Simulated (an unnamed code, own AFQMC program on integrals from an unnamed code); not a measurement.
# AlBPH+ (doublet): AFQMC on the coupled-cluster ladder, cc-pVDZ, part 2 of 2

unnamed code, Gaussian basis, and an in-house AFQMC program on its integrals; all values are calculated; cc-pVDZ, frozen cores. The steps go on from the part before.

## Step 12: Phaseless AFQMC, single-determinant trial on UHF

It reads the integrals that the CCSD(T) run on this determinant wrote.

The run is started by

```sh
> afqmc ham --method phaseless --trial hf --walkers 120 --populations 1 --least-time 40 --time-step 0.005 --steps-per-block 20 --equilibration-blocks 112 --max-blocks 600 --target-error 0.0012000000000000001 --factor-cut 1e-05 --start spin_pure --seed 2363 --taylor-order 6
```

The program printed:

```text
orbitals 44  electrons 6 5  factors 333 of 551
reference energy -607.55362895 Eh
CCSD correlation -0.23988584 Eh in 18 cycles, weight of the determinant in the CISD state 0.7355
energy of the start -607.560441 Eh
 block  time / (1/Eh)  mean weight  energy / Eh
     1     0.100  1.0007  -607.594823
     2     0.200  1.0013  -607.621735
     3     0.300  1.0016  -607.645062
     4     0.400  0.9993  -607.659407
     5     0.500  1.0006  -607.671755
     6     0.600  1.0007  -607.684479
     7     0.700  1.0023  -607.702702
     8     0.800  1.0011  -607.719194
     9     0.900  1.0014  -607.724715
    10     1.000  1.0001  -607.734636
    18     1.800  0.9994  -607.762664
    35     3.500  1.0001  -607.777709
    52     5.200  1.0007  -607.817596
    69     6.900  1.0007  -607.812823
    86     8.600  1.0008  -607.770383
   103    10.300  0.9986  -607.845841
   120    12.000  1.0004  -607.812625
   137    13.700  1.0001  -607.806430
   154    15.400  0.9996  -607.783502
   171    17.100  0.9968  -607.795626
   188    18.800  1.0013  -607.786901
   205    20.500  1.0011  -607.800401
   222    22.200  1.0013  -607.844216
   239    23.900  0.9995  -607.788308
   256    25.600  0.9969  -607.771573
   273    27.300  0.9988  -607.801559
   290    29.000  0.9997  -607.789711
   307    30.700  0.9992  -607.808284
   324    32.400  0.9987  -607.808107
   341    34.100  0.9990  -607.782245
   358    35.800  0.9993  -607.821699
   375    37.500  0.9987  -607.820385
   392    39.200  0.9987  -607.796612
   409    40.900  0.9991  -607.798447
   426    42.600  1.0020  -607.820136
   443    44.300  0.9999  -607.795900
   460    46.000  0.9998  -607.826080
   477    47.700  0.9983  -607.793930
   494    49.400  1.0003  -607.821276
   511    51.100  1.0015  -607.834501
   528    52.800  1.0010  -607.810447
   545    54.500  1.0004  -607.786598
   562    56.200  1.0019  -607.832024
   579    57.900  0.9983  -607.790645
   596    59.600  1.0011  -607.803143
   613    61.300  0.9992  -607.806612
   630    63.000  1.0002  -607.816173
   647    64.700  0.9987  -607.816676
   664    66.400  0.9990  -607.813299
   681    68.100  0.9991  -607.795319
   698    69.800  0.9974  -607.784453
blocks merged  error / Eh  count
     1  0.000699  600
     2  0.000943  300
     4  0.001238  150
     8  0.001558  75
    16  0.001959  37
    32  0.002052  18
    64  0.002338  9
energy -607.808504 +/- 0.002052 Eh
```

Energy -16539.3120 ± 0.0558 eV. The run doesn't count as converged. Caveats: constraint bias not in the error; halves of the run differ; error above the target.

## Step 13: Free-projection AFQMC, CISD trial on UHF

It reads the integrals that the CCSD(T) run on this determinant wrote.

The run is started by

```sh
> afqmc ham --method free --trial cisd --walkers 60 --time-step 0.03 --max-blocks 80 --target-error 0.0004 --factor-cut 1e-05 --seed 235 --times 0,0.21,0.42,0.81,1.2,1.8,2.4,3 --taylor-order 8
```

The program printed:

```text
orbitals 44  electrons 6 5  factors 333 of 551
reference energy -607.55362895 Eh
CCSD correlation -0.23988584 Eh in 18 cycles, weight of the determinant in the CISD state 0.7355
repeat  energy at the last time / Eh  error
    10  -607.808506  0.003287
    20  -607.807716  0.001978
    30  -607.807925  0.001415
    40  -607.807662  0.001108
    50  -607.807703  0.000969
    60  -607.808082  0.001009
    70  -607.808292  0.000921
    80  -607.808232  0.000886
time / (1/Eh)  energy / Eh  error  mean overlap
  0.00  -607.793856  0.000342  1.3599
  0.21  -607.798839  0.000373  1.3501
  0.42  -607.801340  0.000399  1.3514
  0.81  -607.803801  0.000478  1.3577
  1.20  -607.805743  0.000417  1.3564
  1.80  -607.807325  0.000604  1.3770
  2.40  -607.808785  0.000767  1.3599
  3.00  -607.808232  0.000886  1.3866
energy -607.808232 +/- 0.000886 Eh
```

Energy -16539.3046 ± 0.0241 eV. Caveats: remainder of the start not in the error; start is not spin pure; error above the target.

## Step 14: CCSD(T) on ROHF

File in.yaml:

```yaml
crystal:
  periodic: [false, false, false]
  atoms:
    - {symbol: Al, position_ang: [0.000000, -0.095312, 1.749815]}
    - {symbol: P, position_ang: [0.000000, 0.189551, -0.643168]}
    - {symbol: B, position_ang: [0.000000, -0.451689, -2.435182]}
    - {symbol: H, position_ang: [0.000000, 1.571307, -0.957031]}
basis:
  gaussian: {orbitals: cc-pVDZ}
total_charge: 1
magnetization: {spin_polarized: false, initial_magnetization: 1}
correlation: {method: ccsd_t, electrons: outside_noble_gas, hamiltonian_folder: ham}
```

The run is started by

```sh
> dft run in.yaml --threads 1 --pin off --events-out ev --progress --plain --max-ram 1843MiB
```

The program printed, shortened:

```text
Functional definition: HF
  name "HF"
  cite "Fock, Z. Phys. 61, 126 (1930) doi:10.1007/BF01340294"
  parent pbe
[...]
551 factors; integrals over basis functions are off by at most 1.3e-3 eV
[...]
mean field -16532.19737413 eV, -607.5470475736 hartree, gradient 1.7e-6 eV, S^2 0.750000; 8 other end points of the search recorded, 0 dependent functions left out
[...]
determinant -16532.19737413 eV, -607.5470475736 hartree, with singles and doubles -16538.89460859 eV, -607.7931664004 hartree
determinant -16531.32726998 eV, -607.5150718356 hartree, with singles and doubles -16538.05814816 eV, -607.7624270464 hartree
determinant -16529.20525630 eV, -607.4370892714 hartree, with singles and doubles -16536.35990423 eV, -607.7000177332 hartree
determinant -16526.24932306 eV, -607.3284607285 hartree, with singles and doubles -16533.01960386 eV, -607.5772639587 hartree
11 core orbitals not correlated: weight in the atoms' cores, before any rotation towards them, 1.000 or more for the frozen orbitals, at most 0.000 for the correlated occupied ones
reference -16532.19737413 eV, -607.5470475736 hartree; 6, 5 occupied and 38, 39 virtual orbitals, 551 factors
second order -5.51116732 eV of doubles, -0.03810057 eV of singles
cycle   1  -6.69837743 eV  change   -1.1e-3 eV  update   6.1e-3
[...]
cycle  11  -6.70653425 eV  change   -9.6e-6 eV  update   1.3e-5
perturbative correction -0.36588140 eV, -0.0134458935 hartree
Total energy: -16539.26978978 eV, -607.8069540548 hartree
```

Run time: 8.5 s. Hardware: 1 thread of Arm Neoverse V1, shared host; peak memory 0.36 GiB.

From the report: correlation -7.0724 eV; T1 0.050; largest double amplitude 0.08.

This run also writes the integrals to the folder ham.

## Step 15: CCSDT(Q) on ROHF

in.yaml: that of step 14 with these lines changed.

```diff
@@ -11,2 +11,2 @@
 magnetization: {spin_polarized: false, initial_magnetization: 1}
-correlation: {method: ccsd_t, electrons: outside_noble_gas, hamiltonian_folder: ham}
+correlation: {method: ccsdt_q, electrons: outside_noble_gas}
```

Same command.

The program printed, shortened:

```text
Functional definition: HF
  name "HF"
  cite "Fock, Z. Phys. 61, 126 (1930) doi:10.1007/BF01340294"
  parent pbe
[...]
1047 factors; integrals over basis functions are off by at most 2.0e-7 eV
[...]
mean field -16532.19740096 eV, -607.5470485593 hartree, gradient 1.7e-6 eV, S^2 0.750000; 8 other end points of the search recorded, 0 dependent functions left out
[...]
determinant -16532.19740096 eV, -607.5470485593 hartree, with singles and doubles -16538.89463947 eV, -607.7931675351 hartree
determinant -16531.32729377 eV, -607.5150727099 hartree, with singles and doubles -16538.05818051 eV, -607.7624282353 hartree
determinant -16529.20528848 eV, -607.4370904539 hartree, with singles and doubles -16536.35995035 eV, -607.7000194280 hartree
determinant -16526.24935022 eV, -607.3284617266 hartree, with singles and doubles -16533.01965010 eV, -607.5772656580 hartree
11 core orbitals not correlated: weight in the atoms' cores, before any rotation towards them, 1.000 or more for the frozen orbitals, at most 0.000 for the correlated occupied ones
reference -16532.19740096 eV, -607.5470485593 hartree; 6, 5 occupied and 38, 39 virtual orbitals, 1047 factors
second order -5.51120499 eV of doubles, -0.03810058 eV of singles
cycle   1  -6.18016311 eV  change   -6.3e-1 eV  update   1.4e-1
[...]
cycle  29  -7.13761063 eV  change   -9.1e-8 eV  update   1.0e-6
perturbative correction -0.03047945 eV, -0.0011200992 hartree
Total energy: -16539.36549104 eV, -607.8104710111 hartree
```

It took 61 s on 1 thread of Arm Neoverse V1, shared host; peak memory 0.61 GiB.

From the report: correlation -7.1681 eV; T1 0.058; largest double amplitude 0.09.

## Step 16: Phaseless AFQMC, CISD trial on ROHF

It reads the integrals that the CCSD(T) run on this determinant wrote.

The run is started by

```sh
> afqmc ham --method phaseless --trial cisd --walkers 60 --populations 1 --least-time 40 --time-step 0.005 --steps-per-block 50 --equilibration-blocks 28 --max-blocks 300 --target-error 0.0004 --factor-cut 1e-05 --start spin_pure --seed 7790 --release-times 0.24,0.51,0.99,1.62,2.4 --release-step 0.03 --release-every 4 --taylor-order 6
```

The program printed:

```text
orbitals 44  electrons 6 5  factors 333 of 551
reference energy -607.54704757 Eh
CCSD correlation -0.24646042 Eh in 18 cycles, weight of the determinant in the CISD state 0.7828
energy of the start -607.793508 Eh
 block  time / (1/Eh)  mean weight  energy / Eh
     1     0.250  1.0012  -607.788921
     2     0.500  0.9999  -607.789230
     3     0.750  0.9984  -607.792400
     4     1.000  1.0009  -607.794904
     5     1.250  0.9993  -607.795473
     6     1.500  0.9988  -607.796741
     7     1.750  1.0014  -607.797473
     8     2.000  1.0001  -607.796841
     9     2.250  0.9978  -607.798884
    10     2.500  0.9988  -607.801642
    17     4.250  0.9988  -607.810374
    25     6.250  0.9983  -607.801051
    33     8.250  0.9993  -607.801964
    41    10.250  0.9992  -607.810901
    49    12.250  0.9976  -607.806917
    57    14.250  1.0000  -607.807110
    65    16.250  1.0011  -607.806451
    73    18.250  0.9989  -607.803384
    81    20.250  0.9987  -607.809190
    89    22.250  0.9999  -607.811083
    97    24.250  1.0004  -607.805818
   105    26.250  0.9994  -607.803817
   113    28.250  1.0006  -607.802143
   121    30.250  0.9999  -607.818106
   129    32.250  1.0002  -607.809760
   137    34.250  1.0005  -607.812076
   145    36.250  1.0005  -607.808806
   153    38.250  1.0010  -607.807064
   161    40.250  0.9989  -607.795207
   169    42.250  0.9972  -607.813765
   177    44.250  0.9998  -607.812559
   185    46.250  1.0003  -607.802995
   193    48.250  0.9983  -607.810876
   201    50.250  1.0005  -607.808713
   209    52.250  1.0010  -607.799184
   217    54.250  0.9992  -607.804045
   225    56.250  1.0006  -607.802980
   233    58.250  1.0006  -607.800178
   241    60.250  1.0002  -607.806074
   249    62.250  1.0014  -607.806644
   257    64.250  1.0009  -607.807431
   265    66.250  0.9998  -607.791676
   273    68.250  1.0009  -607.817506
   281    70.250  1.0012  -607.813912
   289    72.250  1.0013  -607.808261
   297    74.250  0.9997  -607.803830
   305    76.250  0.9980  -607.813070
   313    78.250  0.9996  -607.802673
   321    80.250  1.0014  -607.810377
blocks merged  error / Eh  count
     1  0.000350  300
     2  0.000428  150
     4  0.000523  75
     8  0.000537  37
    16  0.000451  18
    32  0.000559  9
released: time / (1/Eh)  energy / Eh  error  mean overlap
  0.24  -607.807808  0.000651  0.9908
  0.51  -607.808295  0.000630  0.9864
  0.99  -607.809141  0.000707  0.9975
  1.62  -607.809537  0.000891  1.0132
  2.40  -607.809351  0.001381  1.0310
energy -607.807049 +/- 0.000537 Eh
```

Energy -16539.2724 ± 0.0146 eV. Caveats: constraint bias not in the error.

## Step 17: Phaseless AFQMC, single-determinant trial on ROHF

It reads the integrals that the CCSD(T) run on this determinant wrote.

The run is started by

```sh
> afqmc ham --method phaseless --trial hf --walkers 120 --populations 1 --least-time 40 --time-step 0.005 --steps-per-block 20 --equilibration-blocks 112 --max-blocks 600 --target-error 0.0012000000000000001 --factor-cut 1e-05 --start spin_pure --seed 2363 --taylor-order 6
```

The program printed:

```text
orbitals 44  electrons 6 5  factors 333 of 551
reference energy -607.54704757 Eh
CCSD correlation -0.24646042 Eh in 18 cycles, weight of the determinant in the CISD state 0.7828
energy of the start -607.547047 Eh
 block  time / (1/Eh)  mean weight  energy / Eh
     1     0.100  1.0006  -607.581313
     2     0.200  1.0007  -607.608643
     3     0.300  1.0020  -607.634176
     4     0.400  1.0000  -607.651049
     5     0.500  1.0013  -607.663436
     6     0.600  1.0006  -607.670719
     7     0.700  1.0024  -607.688272
     8     0.800  1.0012  -607.705706
     9     0.900  1.0017  -607.711260
    10     1.000  0.9997  -607.719198
    18     1.800  0.9994  -607.758182
    35     3.500  1.0002  -607.786009
    52     5.200  1.0009  -607.819682
    69     6.900  1.0006  -607.792802
    86     8.600  0.9998  -607.760608
   103    10.300  0.9987  -607.802614
   120    12.000  1.0000  -607.800746
   137    13.700  0.9993  -607.828702
   154    15.400  0.9991  -607.792765
   171    17.100  0.9974  -607.835571
   188    18.800  1.0014  -607.809097
   205    20.500  0.9938  -607.816775
   222    22.200  1.0016  -607.821616
   239    23.900  1.0002  -607.790814
   256    25.600  1.0007  -607.784889
   273    27.300  0.9988  -607.792799
   290    29.000  1.0003  -607.810331
   307    30.700  0.9993  -607.816008
   324    32.400  0.9987  -607.793822
   341    34.100  1.0000  -607.790769
   358    35.800  1.0007  -607.796048
   375    37.500  0.9986  -607.823269
   392    39.200  0.9991  -607.812636
   409    40.900  0.9994  -607.801144
   426    42.600  1.0006  -607.799703
   443    44.300  0.9980  -607.769921
   460    46.000  1.0006  -607.769669
   477    47.700  0.9982  -607.808375
   494    49.400  1.0004  -607.843722
   511    51.100  1.0002  -607.837204
   528    52.800  1.0002  -607.811869
   545    54.500  1.0014  -607.804002
   562    56.200  1.0022  -607.815592
   579    57.900  1.0003  -607.796272
   596    59.600  1.0016  -607.821723
   613    61.300  0.9988  -607.816050
   630    63.000  1.0012  -607.866462
   647    64.700  0.9986  -607.802737
   664    66.400  1.0001  -607.821002
   681    68.100  1.0003  -607.830977
   698    69.800  0.9984  -607.780253
blocks merged  error / Eh  count
     1  0.000844  600
     2  0.001135  300
     4  0.001517  150
     8  0.001952  75
    16  0.002447  37
    32  0.002751  18
    64  0.002779  9
energy -607.809303 +/- 0.002751 Eh
```

Energy -16539.3337 ± 0.0749 eV. Caveats: constraint bias not in the error; error above the target.

## Step 18: Free-projection AFQMC, CISD trial on ROHF

It reads the integrals that the CCSD(T) run on this determinant wrote.

The run is started by

```sh
> afqmc ham --method free --trial cisd --walkers 60 --time-step 0.03 --max-blocks 80 --target-error 0.0004 --factor-cut 1e-05 --seed 235 --times 0,0.21,0.42,0.81,1.2,1.8,2.4,3 --taylor-order 8
```

The program printed:

```text
orbitals 44  electrons 6 5  factors 333 of 551
reference energy -607.54704757 Eh
CCSD correlation -0.24646042 Eh in 18 cycles, weight of the determinant in the CISD state 0.7828
repeat  energy at the last time / Eh  error
    10  -607.809346  0.002859
    20  -607.807610  0.001676
    30  -607.807743  0.001372
    40  -607.807010  0.001123
    50  -607.806692  0.001063
    60  -607.807418  0.000997
    70  -607.807789  0.000899
    80  -607.807896  0.000840
time / (1/Eh)  energy / Eh  error  mean overlap
  0.00  -607.793660  0.000288  1.2781
  0.21  -607.798313  0.000349  1.2810
  0.42  -607.801348  0.000408  1.2794
  0.81  -607.804009  0.000408  1.2922
  1.20  -607.805957  0.000407  1.2905
  1.80  -607.807616  0.000630  1.3134
  2.40  -607.808929  0.000802  1.3029
  3.00  -607.807896  0.000840  1.3317
energy -607.807896 +/- 0.000840 Eh
```

Hardware: 1 thread of Arm Neoverse V1, shared host.

Energy -16539.2954 ± 0.0229 eV. Caveats: remainder of the start not in the error; error above the target.

## Step 19: All levels side by side

On the UHF determinant, counted from CCSDT(Q) (a yardstick, not exact):

| level | energy (eV) | from CCSDT(Q) (kcal/mol) | statistical error (kcal/mol) |
| --- | --- | --- | --- |
| HF | -16532.3765 | +161.49 |  |
| MP2 | -16537.5135 | +43.02 |  |
| CCSD | -16538.9041 | +10.96 |  |
| CCSD(T) | -16539.2433 | +3.13 |  |
| CCSDT(Q) | -16539.3792 | 0.00 |  |
| Phaseless AFQMC, CISD trial, step 0.005, 60 walkers | -16539.3574 | +0.50 | 0.57 |
| Free-projection AFQMC, CISD trial, step 0.03, 60 walkers | -16539.3046 | +1.72 | 0.56 |

On the ROHF determinant, counted from CCSDT(Q) (a yardstick, not exact):

```csv
level,energy (eV),from CCSDT(Q) (kcal/mol),statistical error (kcal/mol)
HF,-16532.1974,+165.30,
MP2,-16537.7466,+37.33,
CCSD,-16538.9039,+10.64,
CCSD(T),-16539.2698,+2.21,
CCSDT(Q),-16539.3655,0.00,
"Phaseless AFQMC, CISD trial, step 0.005, 60 walkers",-16539.2724,+2.15,0.34
"Phaseless AFQMC, single-determinant trial, step 0.005, 120 walkers",-16539.3337,+0.73,1.73
"Free-projection AFQMC, CISD trial, step 0.03, 60 walkers",-16539.2954,+1.62,0.53
```

The functionals' totals stand on their own zeros and serve differences with other points: PBE -16557.729 eV; r2SCAN -16564.745 eV; PBE0 -16559.098 eV; B3LYP -16567.887 eV; wB97M-V -16565.464 eV; B2PLYP -16559.187 eV.

## Step 20: Summary of results

The summary covers parts 1 to 2.

```
                                                       quantity                  value
                                   CCSD(T) on UHF from CCSDT(Q)         +3.13 kcal/mol
               Phaseless AFQMC, CISD trial on UHF from CCSDT(Q)  +0.50 ± 0.57 kcal/mol
         Free-projection AFQMC, CISD trial on UHF from CCSDT(Q)  +1.72 ± 0.56 kcal/mol
                                  CCSD(T) on ROHF from CCSDT(Q)         +2.21 kcal/mol
              Phaseless AFQMC, CISD trial on ROHF from CCSDT(Q)  +2.15 ± 0.34 kcal/mol
Phaseless AFQMC, single-determinant trial on ROHF from CCSDT(Q)  +0.73 ± 1.73 kcal/mol
        Free-projection AFQMC, CISD trial on ROHF from CCSDT(Q)  +1.62 ± 0.53 kcal/mol
```

In words: On UHF the phaseless walk with the CISD trial lies +0.50 kcal/mol from CCSDT(Q), within three error bars. Free projection has no constraint; at the last time it gives +1.72 ± 0.56 kcal/mol, and from a start that isn't spin pure other spins can mix in. On ROHF the phaseless walk with the CISD trial lies +2.15 kcal/mol from CCSDT(Q), 6 times its error bar. Free projection has no constraint; at the last time it gives +1.62 ± 0.53 kcal/mol. Error bars are statistical and leave out the constraint, the time step and what remains of the start.
